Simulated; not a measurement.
In r²SCAN in a plane-wave PAW code, BiClO in the tetragonal phase (P4/nmm; Bi on 2c, Cl on 2c, O on 2a) relaxes to a = 3.894 Å, c = 7.579 Å. O has 4 nearest neighbours from 2.32 Å (tetrahedral). Against the elements it lies at -1.36 eV/atom, with no fitted shifts.

The Kohn–Sham gap is 2.99 eV (indirect). The valence maximum lies on the Z–R line, 83 % of the way from Z and the conduction minimum at Z.

Measured, for comparison: gap (eV) 3.32 [optical gap; temperature not stated; as given in Zhao Ran, Xinjiang Wang, Yuwei Li et al., npj Computational Materials (2018), arXiv:1808.07618] against 2.99 (no spin–orbit coupling); ΔH_f (eV/atom) -1.27 [room temperature; 298 K; as given in CRC Handbook of Chemistry and Physics, Standard Thermodynamic Properties of Chemical Substances] against -1.36. The calculation is for a static lattice.

The workflow started from a Materials Project entry (that database holds measured and hypothetical structures alike); the Crystallography Open Database files this formula in space group No. 129, but the cells were not matched. Whether it is the stable phase at ambient conditions was not checked. The r²SCAN relaxation kept the symmetry of its start; its stability against distortions is not shown here. A crystal of weakly bound layers computed without a dispersion correction: the cell and the soft elastic constants depend strongly on that. The references are the lowest solids computed at this level, not always the standard phases (solids in place of the gases). Scalar-relativistic: spin–orbit coupling is off unless named, which matters more the heavier the elements.

Potentials: the later of the program's two PAW sets.
